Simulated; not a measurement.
# AlSiH (triplet): one geometry, many settings at a displaced geometry (v1), part 2 of 2

Gaussian basis; the settings change from run to run. The steps go on from the part before.

### Step 8. NEVPT2(4,6)/STO-3G

in.yaml

```yaml
crystal:
  periodic: [false, false, false]
  atoms:
    - {symbol: Si, position_ang: [-0.000446, -0.028970, 1.171745]}
    - {symbol: Al, position_ang: [-0.001279, -0.020944, -1.229699]}
    - {symbol: H, position_ang: [0.046685, 1.367882, 0.267998]}
basis:
  gaussian: {orbitals: STO-3G}
magnetization: {spin_polarized: false, initial_magnetization: 2}
correlation: {method: sc_nevpt2, electrons: outside_noble_gas, active_space: {window: {electrons: 4, orbitals: 6}}}
accuracy: high
output: {forces: true}
```

The run is started by

```sh
$ dft run in.yaml --threads 1 --pin off --events-out ev --progress --plain --max-ram 2393MiB
```

The log of the run:

```text
Functional definition: HF
  name "HF"
  cite "Fock, Z. Phys. 61, 126 (1930) doi:10.1007/BF01340294"
  parent pbe
  exchange = exact_x
  correlation = 0
320 factors; integrals over basis functions are off by at most 4.9e-9 eV
mean field evaluation 1: about -14285.8928 eV, gradient 8.2e0 eV
mean field evaluation 2: about -14285.9156 eV, gradient 8.2e0 eV
mean field evaluation 4: about -14286.5482 eV, gradient 9.6e-1 eV
mean field evaluation 8: about -14286.5706 eV, gradient 3.9e-2 eV
mean field -14286.57071410 eV, -525.0217899577 hartree, gradient 1.2e-8 eV, S^2 2.000000; 0 other end points of the search recorded, 0 dependent functions left out
reference -14286.57071410 eV, -525.0217899577 hartree; 15, 13 occupied and 4, 6 virtual orbitals, 320 factors
state -14287.54690753 eV, -525.0576644046 hartree
state -14287.54690753 eV, -525.0576644046 hartree; corrected -14288.32977590 eV, -525.0864342864 hartree
the calculation of the forces begins
Total energy: -14288.32977590 eV, -525.0864342864 hartree
Atom 0 at    -0.000446    -0.028970     1.171745 Å, force     0.035457     1.075082    -2.468725 eV/Å
Atom 1 at    -0.001279    -0.020944    -1.229699 Å, force    -0.000891    -0.049583     1.729937 eV/Å
Atom 2 at     0.046685     1.367882     0.267998 Å, force    -0.034567    -1.025499     0.738788 eV/Å
Dipole moment:    -0.003573    -0.096885    -0.597218 e Å
```

Wall time 0.57 s (1 thread of Arm Neoverse V1, shared host).

From the report: 112 determinants; active occupations 1.92, 1.00, 0.99, 0.04, 0.03, 0.01.

### Step 9. CCSD/6-31G

in.yaml

```yaml
crystal:
  periodic: [false, false, false]
  atoms:
    - {symbol: Si, position_ang: [-0.000446, -0.028970, 1.171745]}
    - {symbol: Al, position_ang: [-0.001279, -0.020944, -1.229699]}
    - {symbol: H, position_ang: [0.046685, 1.367882, 0.267998]}
basis:
  gaussian: {orbitals: 6-31G, fitting: {mean_field: def2-universal-jkfit}}
magnetization: {spin_polarized: false, initial_magnetization: 2}
hamiltonian: {xc: {name: PBE0}}
correlation: {method: ccsd, electrons: valence}
accuracy: high
output: {forces: true}
```

Same command.

The log of the run:

```text
Functional definition: PBE0
  name "PBE0"
  cite "Adamo & Barone, J. Chem. Phys. 110, 6158 (1999) doi:10.1063/1.478522"
  cite "Perdew, Burke & Ernzerhof, Phys. Rev. Lett. 77, 3865 (1996) doi:10.1103/PhysRevLett.77.3865"
  parent pbe
  parameter a = 0.25
  parameter kappa = 0.804
  parameter beta = 0.06672455060314922
  exchange = (1 - a)*pbe_x(kappa = kappa, mu = beta*pi^2/3) + a*exact_x
  correlation = pbe_c(beta = beta)
274 factors; integrals over basis functions are off by at most 9.4e-2 eV
mean field evaluation 1: about -14479.7049 eV, gradient 7.3e0 eV
mean field evaluation 2: about -14479.7046 eV, gradient 7.3e0 eV
mean field evaluation 4: about -14480.1306 eV, gradient 1.3e0 eV
mean field evaluation 8: about -14480.1443 eV, gradient 3.2e-2 eV
mean field evaluation 16: about -14480.1444 eV, gradient 4.9e-7 eV
mean field -14480.14436241 eV, -532.1354903243 hartree, gradient 2.4e-8 eV, S^2 2.000000; 0 other end points of the search recorded, 0 dependent functions left out
mean field evaluation 32: about -14455.9384 eV, gradient 4.2e0 eV
10 core orbitals not correlated: weight in the atoms' cores, before any rotation towards them, 1.000 or more for the frozen orbitals, at most 0.000 for the correlated occupied ones
reference -14456.69654530 eV, -531.2737989388 hartree; 5, 3 occupied and 13, 15 virtual orbitals, 274 factors
second order -2.07948585 eV of doubles, -0.18565583 eV of singles
cycle   1  -2.58363399 eV  change   -3.2e-1 eV  update   7.5e-2
cycle   2  -2.76233799 eV  change   -1.8e-1 eV  update   2.9e-2
cycle   3  -2.79209596 eV  change   -3.0e-2 eV  update   1.1e-2
cycle   4  -2.79314303 eV  change   -1.0e-3 eV  update   4.8e-3
cycle   5  -2.79408697 eV  change   -9.4e-4 eV  update   1.9e-3
cycle   6  -2.79377217 eV  change    3.1e-4 eV  update   6.9e-4
cycle   7  -2.79381342 eV  change   -4.1e-5 eV  update   2.7e-4
cycle   8  -2.79382197 eV  change   -8.6e-6 eV  update   1.1e-4
cycle   9  -2.79378368 eV  change    3.8e-5 eV  update   3.9e-5
cycle  10  -2.79378457 eV  change   -9.0e-7 eV  update   1.4e-5
cycle  11  -2.79378226 eV  change    2.3e-6 eV  update   5.7e-6
cycle  12  -2.79378301 eV  change   -7.6e-7 eV  update   2.4e-6
cycle  13  -2.79378174 eV  change    1.3e-6 eV  update   1.0e-6
cycle  14  -2.79378159 eV  change    1.5e-7 eV  update   4.5e-7
cycle  15  -2.79378162 eV  change   -3.1e-8 eV  update   2.0e-7
cycle  16  -2.79378170 eV  change   -8.1e-8 eV  update   8.7e-8
cycle  17  -2.79378168 eV  change    2.7e-8 eV  update   4.7e-8
cycle  18  -2.79378167 eV  change    7.4e-9 eV  update   2.9e-8
cycle  19  -2.79378155 eV  change    1.2e-7 eV  update   6.6e-8
cycle  20  -2.79378153 eV  change    2.3e-8 eV  update   2.6e-8
cycle  21  -2.79378152 eV  change    8.9e-9 eV  update   8.5e-9
cycle  22  -2.79378152 eV  change   9.3e-10 eV  update   3.2e-9
cycle  23  -2.79378152 eV  change   5.8e-10 eV  update   1.3e-9
cycle  24  -2.79378152 eV  change   1.3e-10 eV  update  5.4e-10
the calculation of the forces begins
Total energy: -14459.49032681 eV, -531.3764685159 hartree
Atom 0 at    -0.000446    -0.028970     1.171745 Å, force     0.001032     0.018356     0.883997 eV/Å
Atom 1 at    -0.001279    -0.020944    -1.229699 Å, force    -0.006131    -0.165502    -1.079526 eV/Å
Atom 2 at     0.046685     1.367882     0.267998 Å, force     0.005099     0.147146     0.195529 eV/Å
Dipole moment:    -0.001276    -0.033226    -0.313823 e Å
```

Wall time 6 s (1 thread of Arm Neoverse V1, shared host).

From the report: correlation -2.7938 eV; T1 0.024; largest double amplitude 0.10. The orbitals are Kohn-Sham ones, so correlation energy and T1 don't compare with those on Hartree-Fock orbitals.

### Step 10. CCSDT(Q)/B on UHF/def2-SVP

in.yaml

```yaml
crystal:
  periodic: [false, false, false]
  atoms:
    - {symbol: Si, position_ang: [-0.000446, -0.028970, 1.171745]}
    - {symbol: Al, position_ang: [-0.001279, -0.020944, -1.229699]}
    - {symbol: H, position_ang: [0.046685, 1.367882, 0.267998]}
basis:
  gaussian: {orbitals: def2-SVP, fitting: {mean_field: def2-universal-jkfit}}
magnetization: {spin_polarized: true, initial_magnetization: 2}
correlation: {method: ccsdt_q_b, electrons: valence}
accuracy: high
```

The command is unchanged.

The log of the run:

```text
Functional definition: HF
  name "HF"
  cite "Fock, Z. Phys. 61, 126 (1930) doi:10.1007/BF01340294"
  parent pbe
  exchange = exact_x
  correlation = 0
274 factors; integrals over basis functions are off by at most 4.1e-1 eV
mean field evaluation 1: about -14453.5158 eV, gradient 5.6e0 eV
mean field evaluation 2: about -14453.9718 eV, gradient 2.3e0 eV
mean field evaluation 4: about -14454.1061 eV, gradient 5.6e-1 eV
mean field evaluation 8: about -14454.1289 eV, gradient 1.2e-8 eV
mean field evaluation 16: about -14454.0962 eV, gradient 6.2e-1 eV
mean field evaluation 32: about -14451.4131 eV, gradient 5.9e-3 eV
mean field -14454.12894900 eV, -531.1794415153 hartree, gradient 1.2e-8 eV, S^2 2.078654; 3 other end points of the search recorded, 0 dependent functions left out
determinant -14454.12894900 eV, -531.1794415153 hartree, with singles and doubles -14458.20705626 eV, -531.3293091929 hartree
determinant -14451.41314325 eV, -531.0796374949 hartree, with singles and doubles -14455.37347648 eV, -531.2251770564 hartree
10 core orbitals not correlated: weight in the atoms' cores, before any rotation towards them, 1.000 or more for the frozen orbitals, at most 0.000 for the correlated occupied ones
reference -14454.12894900 eV, -531.1794415153 hartree; 5, 3 occupied and 26, 28 virtual orbitals, 274 factors
second order -3.13735407 eV of doubles, -0.00000000 eV of singles
cycle   1  -3.72925108 eV  change   -5.9e-1 eV  update   9.7e-2
cycle   2  -4.16137311 eV  change   -4.3e-1 eV  update   5.1e-2
cycle   3  -4.27924494 eV  change   -1.2e-1 eV  update   2.9e-2
cycle   4  -4.28693654 eV  change   -7.7e-3 eV  update   1.4e-2
cycle   5  -4.29442074 eV  change   -7.5e-3 eV  update   7.4e-3
cycle   6  -4.29573985 eV  change   -1.3e-3 eV  update   4.4e-3
cycle   7  -4.29534107 eV  change    4.0e-4 eV  update   1.9e-3
cycle   8  -4.29729686 eV  change   -2.0e-3 eV  update   1.0e-3
cycle   9  -4.29733230 eV  change   -3.5e-5 eV  update   4.5e-4
cycle  10  -4.29677175 eV  change    5.6e-4 eV  update   2.4e-4
cycle  11  -4.29686791 eV  change   -9.6e-5 eV  update   1.2e-4
cycle  12  -4.29694809 eV  change   -8.0e-5 eV  update   7.2e-5
cycle  13  -4.29703443 eV  change   -8.6e-5 eV  update   3.1e-5
cycle  14  -4.29702544 eV  change    9.0e-6 eV  update   1.4e-5
cycle  15  -4.29700514 eV  change    2.0e-5 eV  update   7.1e-6
cycle  16  -4.29700325 eV  change    1.9e-6 eV  update   3.0e-6
cycle  17  -4.29700389 eV  change   -6.4e-7 eV  update   1.8e-6
cycle  18  -4.29700548 eV  change   -1.6e-6 eV  update   9.6e-7
cycle  19  -4.29700666 eV  change   -1.2e-6 eV  update   5.0e-7
cycle  20  -4.29700677 eV  change   -1.0e-7 eV  update   2.6e-7
cycle  21  -4.29700660 eV  change    1.7e-7 eV  update   1.5e-7
cycle  22  -4.29700653 eV  change    7.0e-8 eV  update   8.2e-8
cycle  23  -4.29700654 eV  change   -7.8e-9 eV  update   5.0e-8
cycle  24  -4.29700653 eV  change    1.1e-8 eV  update   3.1e-8
cycle  25  -4.29700654 eV  change   -1.3e-8 eV  update   2.6e-8
cycle  26  -4.29700654 eV  change   7.6e-11 eV  update   1.3e-8
cycle  27  -4.29700655 eV  change   -5.5e-9 eV  update   7.1e-9
cycle  28  -4.29700655 eV  change   -1.2e-9 eV  update   3.5e-9
cycle  29  -4.29700655 eV  change  -5.1e-10 eV  update   1.6e-9
cycle  30  -4.29700655 eV  change   4.2e-11 eV  update  7.1e-10
perturbative correction -0.01022729 eV, -0.0003758460 hartree
Total energy: -14458.43618284 eV, -531.3377294393 hartree
```

Wall time 11 s (1 thread of Arm Neoverse V1, shared host).

From the report: ⟨S²⟩ of the determinant 2.079 (pure triplet: 2.00); correlation -4.3072 eV; T1 0.042; largest double amplitude 0.10.

### Step 11. The runs in one table

Where basis and cores are those of an earlier FCI/6-31G run (-14459.6780 eV), and the state is the same kind, the miss against it is given.

```tsv
level	correlated	functions	energy (eV)	from FCI (meV)	time
BCCD(T) on UHF/cc-pVDZ	valence	41	-14463.3057		0.78 s
BCCD(T) on UHF/cc-pVDZ (beside a point charge)	valence	41	-14463.7303		1.4 s
CCSD on UHF/6-31G	outside noble gas	28	-14459.5678	110.2	0.63 s
HF/def2-SVPD		56	-14454.0016		0.81 s
MRCISD+Q(4,4)/6-31G (mean of several states)	outside noble gas	28	-14457.4023		1.2 s
MP2 on UHF/def2-SVP	valence	41	-14457.2688		0.54 s
NEVPT2(4,6)/STO-3G	outside noble gas	19	-14288.3298		0.57 s
CCSD/6-31G (on PBE0 orbitals)	valence	28	-14459.4903	187.7	6 s
CCSDT(Q)/B on UHF/def2-SVP	valence	41	-14458.4362		11 s
```

### Step 12. Results

This closing draws on all 2 parts.

| quantity | value |
| --- | --- |
| runs | 9 |
| quickest | MP2 on UHF/def2-SVP, 0.54 s |
| slowest | CCSDT(Q)/B on UHF/def2-SVP, 11 s |

Total energies in different bases, with other cores or another treatment of relativity can't be set against each other. CCSDT(Q)/B on UHF/def2-SVP took 19 times as long as MP2 on UHF/def2-SVP; the jobs differ in more than the method. Among the correlated runs with a miss given, it spans +110 to +188 meV. Cores frozen from Kohn-Sham orbitals shift the total energy.
